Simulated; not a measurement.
According to the unnamed program at the r²SCAN level (PAW), KCl in the rock salt structure (Fm-3m) relaxes to a = 6.293 Å. K has 6 nearest neighbours from 3.15 Å (octahedral); Cl has 6 nearest neighbours from 3.15 Å (octahedral). Against the elements it lies at -2.18 eV/atom, with no fitted shifts.

The Kohn–Sham gap is 5.83 eV (direct). The valence maximum lies at Γ and the conduction minimum at Γ. The screened hybrid HSE06 puts the gap at 6.50 eV. The electron mass is 0.45 mₑ (isotropic).

An equation-of-state fit gives a bulk modulus of 19.1 GPa. The relaxed-ion elastic constants in GPa are C11 = 45.9, C12 = 5.8, C44 = 6.5. The elastic constants imply a Debye temperature near 241 K. Perturbation theory gives ε∞ = 2.25. Letting the ions move raises it to ε0 = 4.73. Born charges are K +1.11, Cl -1.11 e. The phonon dispersion is stable (no imaginary branch). Without the LO–TO term the highest mode at Γ lies at 145 cm⁻¹. Bader charges are K +0.85, Cl -0.85 e.

Measured, for comparison: gap (eV) 8.50 [temperature not stated; as given in David Koller, Peter Blaha, Fabien Tran, Journal of Physics Condensed Matter (2013), arXiv:1304.4470] against 5.83; HSE06 6.50; a (Å) 6.248 [0 K or low temperature; as given in Klaus Doll, Hermann Stoll, Physical review. B, Condensed matter (1997), arXiv:cond-mat/9707218] against 6.293; B₀ (GPa) 19.7 [0 K or low temperature; 4 K; as given in Klaus Doll, Hermann Stoll, Physical review. B, Condensed matter (1997), arXiv:cond-mat/9707218] against 19.1. The calculation is for a static lattice.

The r²SCAN relaxation kept the symmetry of its start. The references are the lowest solids computed at this level, not always the standard phases (solids in place of the gases).

Potentials: the later of the program's two PAW sets.
